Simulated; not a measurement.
## Computed properties of BaO

BaO:
```yaml
crystal:
  lattice:
    - [0.00000, 2.76562, 2.76562]
    - [2.76562, 0.00000, 2.76562]
    - [2.76562, 2.76562, 0.00000]
  atoms:
    - { symbol: Ba, position: [0.00000, 0.00000, 0.00000] }
    - { symbol: O, position: [0.50000, 0.50000, 0.50000] }
```

Space group Fm-3m (No. 225), rock salt; conventional cell a = b = c = 5.5312 Å, α = β = γ = 90.00°.

Method: plane-wave PAW HSE06. Structure relaxed to zero pressure with the same functional. Other levels are named where they apply.

### Cell and energy

* **Volume per atom**: 21.15 Å³
* **Density**: 6.02 g/cm³

### Electronic structure

- Band gap: 3.30 eV (direct)
- Valence-band maximum: at X
- Conduction-band minimum: at X (3 equivalent valleys)
- Gap with spin–orbit coupling: 3.26 eV (at the special points and the edges found without it)

### Mechanics

- Bulk modulus (Birch–Murnaghan fit) = 75.4 GPa
- Pressure derivative B′ = 4.6

### Charges

Bader charges: Ba +1.50, O -1.50 e

Measured values beside these (the calculation is for a static lattice, so differences also hold thermal and zero-point effects unless the basis says static lattice):

| quantity | measured | HSE06 | basis and source |
|---|---|---|---|
| gap (eV) | 4.40 | 3.30 (3.26 with spin–orbit coupling) | temperature not stated; as given in arXiv:2211.14644 |
| a (Å) | 5.540 | 5.531 | room temperature; 300 K; as given in Juan A. Santana, Jaron T. Krogel, Paul R. C. Kent et al., The Journal of Chemical Physics (2016), arXiv:1608.06321 |
| B₀ (GPa) | 74.1 | 75.4 | room temperature; 300 K; as given in Juan A. Santana, Jaron T. Krogel, Paul R. C. Kent et al., The Journal of Chemical Physics (2016), arXiv:1608.06321 |

The HSE06 relaxation kept the symmetry of its start. The hybrid was solved on a coarse mesh, the path and, where they were found, the r²SCAN edge points; its band edges are the extreme levels among these. Spin–orbit coupling is left out wherever it is not named.

Potentials: the later of the program's two PAW sets.
